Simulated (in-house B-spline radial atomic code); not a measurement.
# He: convergence of RPA and G0W0 with the partial waves of the empty states

How many partial waves does He need? The cut on the empty states is raised step by step on a PBE start.

Program: an in-house B-spline radial atomic code, version 1. Level of theory: RPA, second order, AC-SOSEX and G0W0 (contour deformation) on a non-relativistic mean field, all electrons; no spin-orbit coupling, Breit or QED terms. These are calculated values, not measurements, unless marked.

**The experiment to reproduce.**

From NIST Atomic Spectra Database, ionization energies: ionisation energy of He 24.5874 eV.

How close the calculation comes is told below.

## Step 1: The atom as given

- element: helium (Z = 2)
- charge: 0
- electrons: 2
- configuration: 1s2
- Hamiltonian: non-relativistic, point nucleus
- values of lmax: 2, 3, 4, 5, 6, 7, 8, 9, 10, 11

The outer shells:

He
```
1s [↑↓]
```

## Step 2: The run with lmax = 2

Settings of the run:

```ini
Z = 2
electrons = 2.0
configuration = 1s2
hamiltonian = nr
method = pbe,pbe
lmax = 2
spin_polarised = False
box_radius = 40.0
intervals = 44
```

Started as:

```console
> python run_gw.py task.json out
```

One command runs all members of the session, one after another, from task.json.

The program writes no log. Results of the run, from its result record (rounded, main fields):

```text
{
  "status": "converged",
  "energies [hartree]": {
    "mean_field": -2.892934867,
    "exx_total": -2.860141473,
    "exchange": -1.013368582,
    "rpa": -0.083986432,
    "rpa_summed": -0.080779995,
    "direct_second_order": -0.098046204,
    "second_order_exchange": 0.04902297,
    "sosex": 0.04199362
  },
  "rpa_by_multipole [hartree]": [-0.0312633, -0.0425114, -0.00700523],
  "polarisability [bohr^3: independent particles, RPA]": [1.73165, 1.40794],
  "gap [hartree]": 0.5813866,
  "levels [hartree]": [
    {"name": "1s", "occ": 1, "e": -0.579291, "sx": -1.013369, "vxc": -0.6692731, "sc": 0.06496129, "z": 0.8370454, "qp": -0.8610312, "tail": -0.002606064}
  ]
}
```

It took 0.1 s on 1 thread, shared host.

In the record, exx_total is the Hartree-Fock functional on the start's orbitals, rpa_summed the RPA energy up to lmax and rpa the same with the tail beyond it, gap the smallest same-spin excitation energy of the start. For a level, e is the start's value, sx and sc the exchange and correlation self-energies, vxc the start's own term, z the quasi-particle weight, and qp = e + sx − vxc + sc + tail. Deeper levels of weight under 0.85 meet poles of the self-energy and are not shown.

G0W0 moves 1s down by 7.67 eV, to -23.430 eV.

The largest part of the RPA energy comes from multipole 1 (53 % of the sum).

## Step 3: The run with lmax = 3

The settings differ from step 2 so:

```diff
@@ -5,3 +5,3 @@
 method = pbe,pbe
-lmax = 2
+lmax = 3
 spin_polarised = False
```

From the record:

```text
{
  "status": "converged",
  "energies [hartree]": {
    "mean_field": -2.892934867,
    "exx_total": -2.860141473,
    "exchange": -1.013368582,
    "rpa": -0.084240779,
    "rpa_summed": -0.082748164,
    "direct_second_order": -0.098246638,
    "second_order_exchange": 0.049123245,
    "sosex": 0.042120767
  },
  "rpa_by_multipole [hartree]": [-0.0312633, -0.0425114, -0.00700523, -0.00196817],
  "polarisability [bohr^3: independent particles, RPA]": [1.73165, 1.40794],
  "gap [hartree]": 0.5813866,
  "levels [hartree]": [
    {"name": "1s", "occ": 1, "e": -0.579291, "sx": -1.013369, "vxc": -0.6692731, "sc": 0.06332072, "z": 0.8362108, "qp": -0.8613099, "tail": -0.001244197}
  ]
}
```

It took 0.1 s on 1 thread, shared host.

G0W0 moves 1s down by 7.67 eV, to -23.437 eV.

## Step 4: The run with lmax = 4

The settings differ from step 3 so:

```diff
@@ -5,3 +5,3 @@
 method = pbe,pbe
-lmax = 3
+lmax = 4
 spin_polarised = False
```

From the record:

```text
{
  "status": "converged",
  "energies [hartree]": {
    "mean_field": -2.892934867,
    "exx_total": -2.860141473,
    "exchange": -1.013368582,
    "rpa": -0.084290256,
    "rpa_summed": -0.08349229,
    "direct_second_order": -0.098289544,
    "second_order_exchange": 0.049144758,
    "sosex": 0.042145479
  },
  "rpa_by_multipole [hartree]": [-0.0312633, -0.0425114, -0.00700523, -0.00196817, -0.000744126],
  "polarisability [bohr^3: independent particles, RPA]": [1.73165, 1.40794],
  "gap [hartree]": 0.5813866,
  "levels [hartree]": [
    {"name": "1s", "occ": 1, "e": -0.579291, "sx": -1.013369, "vxc": -0.6692731, "sc": 0.06269064, "z": 0.8358987, "qp": -0.8613717, "tail": -0.000675929}
  ]
}
```

Run time: 0.1 s. Hardware: 1 thread, shared host.

The 1s level moves from -15.763 to -23.439 eV (weight 0.84).

## Step 5: The run with lmax = 5

The settings differ from step 4 so:

```diff
@@ -5,3 +5,3 @@
 method = pbe,pbe
-lmax = 4
+lmax = 5
 spin_polarised = False
```

From the record:

```text
{
  "status": "converged",
  "energies [hartree]": {
    "mean_field": -2.892934867,
    "exx_total": -2.860141473,
    "exchange": -1.013368582,
    "rpa": -0.084302175,
    "rpa_summed": -0.083830733,
    "direct_second_order": -0.098300245,
    "second_order_exchange": 0.049150156,
    "sosex": 0.042151415
  },
  "rpa_by_multipole [hartree]": [-0.0312633, -0.0425114, -0.00700523, -0.00196817, -0.000744126, -0.000338443],
  "polarisability [bohr^3: independent particles, RPA]": [1.73165, 1.40794],
  "gap [hartree]": 0.5813866,
  "levels [hartree]": [
    {"name": "1s", "occ": 1, "e": -0.579291, "sx": -1.013369, "vxc": -0.6692731, "sc": 0.06240007, "z": 0.835757, "qp": -0.8613913, "tail": -0.0004049694}
  ]
}
```

Run time: 0.1 s. Hardware: 1 thread, shared host.

The 1s level moves from -15.763 to -23.440 eV (weight 0.84).

## Step 6: The run with lmax = 6

The settings differ from step 5 so:

```diff
@@ -5,3 +5,3 @@
 method = pbe,pbe
-lmax = 5
+lmax = 6
 spin_polarised = False
```

From the record:

```text
{
  "status": "converged",
  "energies [hartree]": {
    "mean_field": -2.892934867,
    "exx_total": -2.860141473,
    "exchange": -1.013368582,
    "rpa": -0.084304112,
    "rpa_summed": -0.084004939,
    "direct_second_order": -0.098301882,
    "second_order_exchange": 0.049150987,
    "sosex": 0.042152375
  },
  "rpa_by_multipole [hartree]": [-0.0312633, -0.0425114, -0.00700523, -0.00196817, -0.000744126, -0.000338443, -0.000174206],
  "polarisability [bohr^3: independent particles, RPA]": [1.73165, 1.40794],
  "gap [hartree]": 0.5813866,
  "levels [hartree]": [
    {"name": "1s", "occ": 1, "e": -0.579291, "sx": -1.013369, "vxc": -0.6692731, "sc": 0.06224856, "z": 0.8356839, "qp": -0.8613982, "tail": -0.0002603441}
  ]
}
```

Wall time 0.1 s (1 thread, shared host).

G0W0 moves 1s down by 7.68 eV, to -23.440 eV.

## Step 7: The run with lmax = 7

The settings differ from step 6 so:

```diff
@@ -5,3 +5,3 @@
 method = pbe,pbe
-lmax = 6
+lmax = 7
 spin_polarised = False
```

From the record:

```text
{
  "status": "converged",
  "energies [hartree]": {
    "mean_field": -2.892934867,
    "exx_total": -2.860141473,
    "exchange": -1.013368582,
    "rpa": -0.084302704,
    "rpa_summed": -0.084102758,
    "direct_second_order": -0.098300384,
    "second_order_exchange": 0.049150246,
    "sosex": 0.042151666
  },
  "rpa_by_multipole [hartree]": [-0.0312633, -0.0425114, -0.00700523, -0.00196817, -0.000744126, -0.000338443, -0.000174206, -9.7819e-05],
  "polarisability [bohr^3: independent particles, RPA]": [1.73165, 1.40794],
  "gap [hartree]": 0.5813866,
  "levels [hartree]": [
    {"name": "1s", "occ": 1, "e": -0.579291, "sx": -1.013369, "vxc": -0.6692731, "sc": 0.06216245, "z": 0.8356426, "qp": -0.8614001, "tail": -0.0001761477}
  ]
}
```

Wall time 0.2 s (1 thread, shared host).

G0W0 moves 1s down by 7.68 eV, to -23.440 eV.

## Step 8: The run with lmax = 8

The settings differ from step 7 so:

```diff
@@ -5,3 +5,3 @@
 method = pbe,pbe
-lmax = 7
+lmax = 8
 spin_polarised = False
```

From the record:

```text
{
  "status": "converged",
  "energies [hartree]": {
    "mean_field": -2.892934867,
    "exx_total": -2.860141473,
    "exchange": -1.013368582,
    "rpa": -0.08429926,
    "rpa_summed": -0.084161028,
    "direct_second_order": -0.098296908,
    "second_order_exchange": 0.049148508,
    "sosex": 0.042149944
  },
  "rpa_by_multipole [hartree]": [-0.0312633, -0.0425114, -0.00700523, -0.00196817, -0.000744126, -0.000338443, -0.000174206, -9.7819e-05, -5.82703e-05],
  "polarisability [bohr^3: independent particles, RPA]": [1.73165, 1.40794],
  "gap [hartree]": 0.5813866,
  "levels [hartree]": [
    {"name": "1s", "occ": 1, "e": -0.579291, "sx": -1.013369, "vxc": -0.6692731, "sc": 0.06211063, "z": 0.8356179, "qp": -0.8613988, "tail": -0.0001230173}
  ]
}
```

Wall time 0.2 s (1 thread, shared host).

Highest level 1s: -15.763 eV in the start, -23.440 eV after G0W0, weight 0.84.

## Step 9: The run with lmax = 9

The settings differ from step 8 so:

```diff
@@ -5,3 +5,3 @@
 method = pbe,pbe
-lmax = 8
+lmax = 9
 spin_polarised = False
```

From the record:

```text
{
  "status": "converged",
  "energies [hartree]": {
    "mean_field": -2.892934867,
    "exx_total": -2.860141473,
    "exchange": -1.013368582,
    "rpa": -0.084293728,
    "rpa_summed": -0.084196878,
    "direct_second_order": -0.098291362,
    "second_order_exchange": 0.04914573,
    "sosex": 0.04214718
  },
  "rpa_by_multipole [hartree]": [-0.0312633, -0.0425114, -0.00700523, -0.00196817, -0.000744126, -0.000338443, -0.000174206, -9.7819e-05, -5.82703e-05, -3.585e-05],
  "polarisability [bohr^3: independent particles, RPA]": [1.73165, 1.40794],
  "gap [hartree]": 0.5813866,
  "levels [hartree]": [
    {"name": "1s", "occ": 1, "e": -0.579291, "sx": -1.013369, "vxc": -0.6692731, "sc": 0.06207856, "z": 0.8356027, "qp": -0.8613946, "tail": -8.67272e-05}
  ]
}
```

Run time: 0.2 s. Hardware: 1 thread, shared host.

The 1s level moves from -15.763 to -23.440 eV (weight 0.84).

## Step 10: The run with lmax = 10

The settings differ from step 9 so:

```diff
@@ -5,3 +5,3 @@
 method = pbe,pbe
-lmax = 9
+lmax = 10
 spin_polarised = False
```

From the record:

```text
{
  "status": "converged",
  "energies [hartree]": {
    "mean_field": -2.892934867,
    "exx_total": -2.860141473,
    "exchange": -1.013368582,
    "rpa": -0.084285731,
    "rpa_summed": -0.084218918,
    "direct_second_order": -0.09828336,
    "second_order_exchange": 0.049141724,
    "sosex": 0.042143185
  },
  "rpa_by_multipole [hartree]": [-0.0312633, -0.0425114, -0.00700523, -0.00196817, -0.000744126, -0.000338443, -0.000174206, -9.7819e-05, -5.82703e-05, -3.585e-05, -2.20394e-05],
  "polarisability [bohr^3: independent particles, RPA]": [1.73165, 1.40794],
  "gap [hartree]": 0.5813866,
  "levels [hartree]": [
    {"name": "1s", "occ": 1, "e": -0.579291, "sx": -1.013369, "vxc": -0.6692731, "sc": 0.06205883, "z": 0.8355933, "qp": -0.8613875, "tail": -5.989301e-05}
  ]
}
```

Run time: 0.2 s. Hardware: 1 thread, shared host.

Highest level 1s: -15.763 eV in the start, -23.440 eV after G0W0, weight 0.84.

## Step 11: The run with lmax = 11

The settings differ from step 10 so:

```diff
@@ -5,3 +5,3 @@
 method = pbe,pbe
-lmax = 10
+lmax = 11
 spin_polarised = False
```

From the record:

```text
{
  "status": "converged",
  "energies [hartree]": {
    "mean_field": -2.892934867,
    "exx_total": -2.860141473,
    "exchange": -1.013368582,
    "rpa": -0.084284235,
    "rpa_summed": -0.084233892,
    "direct_second_order": -0.098281862,
    "second_order_exchange": 0.049140978,
    "sosex": 0.042142435
  },
  "rpa_by_multipole [hartree]": [-0.0312633, -0.0425114, -0.00700523, -0.00196817, -0.000744126, -0.000338443, -0.000174206, -9.7819e-05, -5.82703e-05, -3.585e-05, -2.20394e-05, -1.49738e-05],
  "polarisability [bohr^3: independent particles, RPA]": [1.73165, 1.40794],
  "gap [hartree]": 0.5813866,
  "levels [hartree]": [
    {"name": "1s", "occ": 1, "e": -0.579291, "sx": -1.013369, "vxc": -0.6692731, "sc": 0.06204526, "z": 0.8355869, "qp": -0.8613869, "tail": -4.570108e-05}
  ]
}
```

It took 0.2 s on 1 thread, shared host.

The 1s level moves from -15.763 to -23.440 eV (weight 0.84).

## Step 12: Comparison

```csv
lmax,level,mean field (eV),G0W0 (eV),weight,RPA (hartree),RPA to lmax (hartree),"α, direct RPA (bohr³)",time,miss (eV)
2,1s,-15.763,-23.430,0.837,-0.08399,-0.08078,1.408,0.1 s,-1.16
3,1s,-15.763,-23.437,0.836,-0.08424,-0.08275,1.408,0.1 s,-1.15
4,1s,-15.763,-23.439,0.836,-0.08429,-0.08349,1.408,0.1 s,-1.15
5,1s,-15.763,-23.440,0.836,-0.08430,-0.08383,1.408,0.1 s,-1.15
6,1s,-15.763,-23.440,0.836,-0.08430,-0.08400,1.408,0.1 s,-1.15
7,1s,-15.763,-23.440,0.836,-0.08430,-0.08410,1.408,0.2 s,-1.15
8,1s,-15.763,-23.440,0.836,-0.08430,-0.08416,1.408,0.2 s,-1.15
9,1s,-15.763,-23.440,0.836,-0.08429,-0.08420,1.408,0.2 s,-1.15
10,1s,-15.763,-23.440,0.836,-0.08429,-0.08422,1.408,0.2 s,-1.15
11,1s,-15.763,-23.440,0.836,-0.08428,-0.08423,1.408,0.2 s,-1.15
```

The miss is the G0W0 removal energy (the level with its sign changed) less the measured ionisation energy, 24.587 eV. Times are single runs on a shared host.

## Step 13: Results

| quantity | value |
| --- | --- |
| highest level, mean field (range over the runs) | -15.763 eV |
| highest level, G0W0 (range over the runs) | -23.440 to -23.430 eV |
| RPA correlation energy | -0.08430 to -0.08399 hartree |
| RPA+SOSEX | -0.0422 to -0.0420 hartree |
| measured ionisation energy (1s shell) | 24.587 eV (NIST Atomic Spectra Database, ionization energies) |
| G0W0 removal energy less that value | -1.16 to -1.15 eV |

In words: At lmax = 2 the plain sum holds 95.8 % of the last extrapolated value, at lmax = 11 it holds 99.9 %. With the tail added, the runs differ from the last by up to 0.4 %, and from lmax = 2 on all values lie within 0.5 % of the last; the plain sum reaches 99 % at lmax = 4. The extrapolated value still moves by 0.0015 millihartree in the last step. The G0W0 level varies by 0.010 eV over the range. At the highest cut G0W0 misses the measured ionisation energy, 24.587 eV, by -1.15 eV (-4.7 %).
